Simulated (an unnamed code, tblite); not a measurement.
## Chalcopyrite ZnSiP₂: properties by level of theory

Reference values: lattice constant a 5.399 Å (measured, 293 K, no zero-point or thermal correction; as tabulated in Martinez et al. (2015), arXiv:1506.05371); lattice parameter c 10.450 Å (measured, 293 K, not corrected to a static lattice; as tabulated in Martinez et al. (2015), arXiv:1506.05371).

```
level (code)            lattice parameter a (Å)  lattice parameter c (Å)
----------------------  -----------------------  -----------------------
GFN1-xTB (tblite)                         5.673                   10.418
LDA (unnamed code)                              5.306                   10.380
revPBE (unnamed code)                           5.454                   10.593
RPBE (unnamed code)                             5.468                   10.613
PBEsol-D3(BJ) (unnamed code)                    5.305                   10.353
```

Differences from the reference values (errors of the level alone only where the reference is corrected to a static lattice):

```json
[
 {"level": "GFN1-xTB", "lattice constant a (%)": "+5.08", "lattice parameter c (%)": "-0.31"},
 {"level": "LDA", "lattice constant a (%)": "-1.72", "lattice parameter c (%)": "-0.67"},
 {"level": "revPBE", "lattice constant a (%)": "+1.02", "lattice parameter c (%)": "+1.37"},
 {"level": "RPBE", "lattice constant a (%)": "+1.28", "lattice parameter c (%)": "+1.56"},
 {"level": "PBEsol-D3(BJ)", "lattice constant a (%)": "-1.74", "lattice parameter c (%)": "-0.93"}
]
```

Nearest: lattice constant a, not ranked (reference at room or unstated temperature); lattice parameter c, not ranked (reference at room or unstated temperature).

Caveats: the method was fitted mainly to molecules (GFN1-xTB); the run uses a supercell at the zone centre in place of a k mesh (GFN1-xTB). The unnamed code's density-functional and Hartree–Fock values are scalar-relativistic unless marked +SOC, with PAW data made under PBE.

Differences are worked out from the printed values.

The unnamed code is an electronic-structure program.
